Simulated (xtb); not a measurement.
xtb input (GFN2-xTB):

```bash
xtb mol.xyz --gfn 2 --sp --chrg -1 --uhf 0
```
mol.xyz:
```
7

C     -0.15861997    -0.44840327     0.84420222
N     -0.05110176     0.87639105     0.02017386
C     -0.06304151    -0.43537575    -0.65724438
H      0.92160219     1.19925050    -0.01676903
H     -0.95121643    -0.63771648    -1.26523745
H      0.86217217    -0.68803607     1.21639129
H      0.85512331    -0.70556113    -1.19734895
```

Output:

```
           -------------------------------------------------
          |                Calculation Setup                |
           -------------------------------------------------

           -------------------------------------------------
          |                 G F N 2 - x T B                 |
           -------------------------------------------------

        Reference                      10.1021/acs.jctc.8b01176
      * Hamiltonian:
        H0-scaling (s, p, d)           1.850000    2.230000    2.230000
        zeta-weighting                 0.500000
      * Dispersion:
        s8                             2.700000
        a1                             0.520000
        a2                             5.000000
        s9                             5.000000
      * Repulsion:
        kExp                           1.500000    1.000000
        rExp                           1.000000
      * Coulomb:
        alpha                          2.000000
        third order                    shell-resolved
        anisotropic                    true
        a3                             3.000000
        a5                             4.000000
        cn-shift                       1.200000
        cn-exp                         4.000000
        max-rad                        5.000000

          ...................................................
          :                      SETUP                      :
          :.................................................:
          :  # basis functions                  16          :
          :  # atomic orbitals                  16          :
          :  # shells                           10          :
          :  # electrons                        18          :
          :  max. iterations                   250          :
          :  Hamiltonian                  GFN2-xTB          :
          :  restarted?                      false          :
          :  GBSA solvation                  false          :
          :  PC potential                    false          :
          :  electronic temp.          300.0000000     K    :
          :  accuracy                    1.0000000          :
          :  -> integral cutoff          0.2500000E+02      :
          :  -> integral neglect         0.1000000E-07      :
          :  -> SCF convergence          0.1000000E-05 Eh   :
          :  -> wf. convergence          0.1000000E-03 e    :
          :  Broyden damping             0.4000000          :
          :  net charge                         -1          :
          :  unpaired electrons                  0          :
          ...................................................

 iter      E             dE          RMSdq      gap      omega  full diag
   1     -9.3327901 -0.933279E+01  0.441E+00    6.91       0.0  T
   2     -9.3734047 -0.406146E-01  0.324E+00    6.13       1.0  T
   3     -9.3796358 -0.623105E-02  0.171E+00    6.42       1.0  T
   4     -9.3800420 -0.406220E-03  0.306E-01    6.43       1.0  T
   5     -9.3801047 -0.626926E-04  0.133E-01    6.44       1.0  T
   6     -9.3801236 -0.188785E-04  0.607E-02    6.46       1.0  T
   7     -9.3801242 -0.653719E-06  0.123E-02    6.46       3.1  T
   8     -9.3801245 -0.233747E-06  0.803E-03    6.46       4.7  T
   9     -9.3801247 -0.228687E-06  0.107E-03    6.46      35.3  T
  10     -9.3801247 -0.441843E-08  0.467E-04    6.46      81.0  T
  11     -9.3801247 -0.786274E-09  0.394E-05    6.46     959.3  T

   *** convergence criteria satisfied after 11 iterations ***

         #    Occupation            Energy/Eh            Energy/eV
      -------------------------------------------------------------
         1        2.0000           -0.3786661             -10.3040
       ...           ...                  ...                  ...
         3        2.0000           -0.3004735              -8.1763
         4        2.0000           -0.2746581              -7.4738
         5        2.0000           -0.2332599              -6.3473
         6        2.0000           -0.1751948              -4.7673
         7        2.0000           -0.1600795              -4.3560
         8        2.0000           -0.1209592              -3.2915
         9        2.0000           -0.0555849              -1.5125 (HOMO)
        10                          0.1818831               4.9493 (LUMO)
        11                          0.2867787               7.8036
        12                          0.3259546               8.8697
        13                          0.3625951               9.8667
        14                          0.4570873              12.4380
       ...                                ...                  ...
        16                          0.5297747              14.4159
      -------------------------------------------------------------
                  HL-Gap            0.2374679 Eh            6.4618 eV
             Fermi-level            0.0631491 Eh            1.7184 eV

 SCC (total)                   0 d,  0 h,  0 min,  0.009 sec
 SCC setup                      ...        0 min,  0.000 sec (  1.622%)
 Dispersion                     ...        0 min,  0.000 sec (  1.031%)
 classical contributions        ...        0 min,  0.000 sec (  0.259%)
 integral evaluation            ...        0 min,  0.001 sec (  6.026%)
 iterations                     ...        0 min,  0.007 sec ( 81.220%)
 molecular gradient             ...        0 min,  0.001 sec (  7.868%)
 printout                       ...        0 min,  0.000 sec (  1.783%)

         :::::::::::::::::::::::::::::::::::::::::::::::::::::
         ::                     SUMMARY                     ::
         :::::::::::::::::::::::::::::::::::::::::::::::::::::
         :: total energy              -9.287899622845 Eh    ::
         :: gradient norm              0.048985642570 Eh/a0 ::
         :: HOMO-LUMO gap              6.461831309088 eV    ::
         ::.................................................::
         :: SCC energy                -9.380124553537 Eh    ::
         :: -> isotropic ES            0.153834471017 Eh    ::
         :: -> anisotropic ES         -0.002357440106 Eh    ::
         :: -> anisotropic XC          0.007729102228 Eh    ::
         :: -> dispersion             -0.003462141268 Eh    ::
         :: repulsion energy           0.092224930691 Eh    ::
         :: add. restraining           0.000000000000 Eh    ::
         :: total charge              -1.000000000000 e     ::
         :::::::::::::::::::::::::::::::::::::::::::::::::::::

           -------------------------------------------------
          |                Property Printout                |
           -------------------------------------------------

    * Orbital Energies and Occupations

         #    Occupation            Energy/Eh            Energy/eV
      -------------------------------------------------------------
         1        2.0000           -0.3786661             -10.3040
         2        2.0000           -0.3266071              -8.8874
         3        2.0000           -0.3004735              -8.1763
         4        2.0000           -0.2746581              -7.4738
         5        2.0000           -0.2332599              -6.3473
         6        2.0000           -0.1751948              -4.7673
         7        2.0000           -0.1600795              -4.3560
         8        2.0000           -0.1209592              -3.2915
         9        2.0000           -0.0555849              -1.5125 (HOMO)
        10                          0.1818831               4.9493 (LUMO)
        11                          0.2867787               7.8036
        12                          0.3259546               8.8697
        13                          0.3625951               9.8667
Note: The following floating-point exceptions are signalling: IEEE_DENORMAL
normal termination of xtb
        14                          0.4570873              12.4380
        15                          0.5016968              13.6519
        16                          0.5297747              14.4159
      -------------------------------------------------------------
                  HL-Gap            0.2374679 Eh            6.4618 eV
             Fermi-level            0.0631491 Eh            1.7184 eV

     #   Z          covCN         q      C6AA      α(0)
     1   6 C        2.791    -0.285    35.860     9.809
     2   7 N        2.659    -0.406    30.528     8.206
     3   6 C        3.730     0.049    19.849     6.360
     4   1 H        0.859     0.026     2.657     2.554
     5   1 H        0.924    -0.094     5.370     3.624
     6   1 H        0.921    -0.166     8.582     4.581
     7   1 H        0.923    -0.124     6.465     3.976

 Mol. C6AA /au·bohr⁶  :        642.586125
 Mol. C8AA /au·bohr⁸  :      13153.991240
 Mol. α(0) /au        :         39.110592

Wiberg/Mayer (AO) data.
largest (>0.10) Wiberg bond orders for each atom

 ---------------------------------------------------------------------------
     #   Z sym  total        # sym  WBO       # sym  WBO       # sym  WBO
 ---------------------------------------------------------------------------
     1   6 C    2.853 --     3 C    0.980     6 H    0.959     2 N    0.880
     2   7 N    2.862 --     4 H    0.983     3 C    0.981     1 C    0.880
     3   6 C    3.888 --     2 N    0.981     1 C    0.980     5 H    0.970
                             7 H    0.956
     4   1 H    0.999 --     2 N    0.983
     5   1 H    0.991 --     3 C    0.970
     6   1 H    0.972 --     1 C    0.959
     7   1 H    0.985 --     3 C    0.956
 ---------------------------------------------------------------------------

Topologies differ in total number of bonds
Writing topology from bond orders to xtbtopo.mol

molecular dipole:
                 x           y           z       tot (Debye)
 q only:       -0.136       0.084      -0.409
   full:        0.794       0.085      -0.986       3.224
molecular quadrupole (traceless):
                xx          xy          yy          xz          yz          zz
 q only:        1.226       0.773       0.073      -0.650       0.390      -1.299
  q+dip:        3.007       0.848      -1.388       0.919       1.214      -1.619
   full:        2.459       0.997      -0.834       1.172       1.363      -1.625

           -------------------------------------------------
          | TOTAL ENERGY               -9.287899622845 Eh   |
          | GRADIENT NORM               0.048985642570 Eh/α |
          | HOMO-LUMO GAP               6.461831309088 eV   |
           -------------------------------------------------

------------------------------------------------------------------------
------------------------------------------------------------------------
 total:
 SCF:
```

It need not be the lowest isomer of its formula. Whether it binds its extra electron was not tested at this geometry.
